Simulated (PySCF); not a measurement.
**`C=C=O`: ΔSCF against reference XPS values**

The experiment to reproduce (core binding energies): C 1s of C1 291.13 eV [1]; C 1s of C2 294.73 eV [1]; O 1s of O3 540.25 eV [1]. Sources and the comparison follow the method.

Compound: C2H2O.
Geometry (PBE0-D3(BJ)/def2-SVP, Å), atoms numbered from 1 in this order:
```xyz
5
C2H2O angstrom
C     -0.5417    0.0235    0.0295
C      0.7701   -0.0320   -0.0423
O      1.9281   -0.0806   -0.1049
H     -1.0417    0.9921    0.0494
H     -1.1147   -0.9029    0.0683
```

Method: delta-SCF UKS SCAN, pcX-2 on the ionised atom, pcseg-1 elsewhere, spin-free X2C in PySCF 2.14.0. Each binding energy is the total energy of the core-ionised species, with the hole localised on one atom, minus that of the ground state; both are solved self-consistently, so orbital relaxation is included.

```json
{"atom": "C1", "environment": "outer carbon of cumulated double bonds", "level": "C 1s", "this calculation (eV)": "291.15", "reference (eV)": "291.13", "difference (eV)": "+0.02", "source": "[1]"}
{"atom": "C1", "environment": "outer carbon of cumulated double bonds", "level": "C 1s", "this calculation (eV)": "291.15", "reference (eV)": "291.15", "difference (eV)": "0.00", "source": "[2]"}
{"atom": "C1", "environment": "outer carbon of cumulated double bonds", "level": "C 1s", "this calculation (eV)": "291.15", "reference (eV)": "292.41", "difference (eV)": "-1.26", "source": "[3]"}
{"atom": "C2", "environment": "central carbon of a ketene", "level": "C 1s", "this calculation (eV)": "294.65", "reference (eV)": "294.73", "difference (eV)": "-0.08", "source": "[1]"}
{"atom": "C2", "environment": "central carbon of a ketene", "level": "C 1s", "this calculation (eV)": "294.65", "reference (eV)": "294.74", "difference (eV)": "-0.09", "source": "[2]"}
{"atom": "C2", "environment": "central carbon of a ketene", "level": "C 1s", "this calculation (eV)": "294.65", "reference (eV)": "296.10", "difference (eV)": "-1.45", "source": "[3]"}
{"atom": "O3", "environment": "oxygen bonded to C", "level": "O 1s", "this calculation (eV)": "540.13", "reference (eV)": "540.17", "difference (eV)": "-0.04", "source": "[2]"}
{"atom": "O3", "environment": "oxygen bonded to C", "level": "O 1s", "this calculation (eV)": "540.13", "reference (eV)": "540.25", "difference (eV)": "-0.12", "source": "[1]"}
{"atom": "O3", "environment": "oxygen bonded to C", "level": "O 1s", "this calculation (eV)": "540.13", "reference (eV)": "542.13", "difference (eV)": "-2.00", "source": "[3]"}
```

[1] measured, gas; Reference energies for non-relativistic core ionization potentials, arXiv:2604.05920
[2] computed, CVS-FCI/ACVTZ, gas; Reference energies for non-relativistic core ionization potentials, arXiv:2604.05920 Note: vertical, non-relativistic; basis ACVTZ (aug-cc-pCVXZ family as the paper defines it).
[3] computed, CVS-FCI/ACVDZ, gas; Reference energies for non-relativistic core ionization potentials, arXiv:2604.05920 Note: vertical, non-relativistic; basis ACVDZ (aug-cc-pCVXZ family as the paper defines it).

Task: How far is it from the measured entries?

Result: Over the 3 different measured values (3 distinct lines) the mean signed difference is -0.06 eV, the mean unsigned one 0.07 eV and the largest 0.12 eV; the computed references in the table aren't counted. The calculation is vertical and has no vibrational structure, and measured positions depend on the energy calibration.

Lowest listed C 1s: C1, bonded to C (double bond) and 2 H. Highest, 3.50 eV above it: C2, bonded to O (double bond) and C (double bond).

The unrestricted hole states depart most from a pure doublet (⟨S²⟩ = 0.75; over 0.85 named) for C 1s of C2 (0.87), which makes this value less certain. Isolated species at its PBE0-D3(BJ)/def2-SVP geometry, gas phase.

The PySCF run behind this (5 atoms in its input) needed 6.3 s on one thread (processor not recorded).
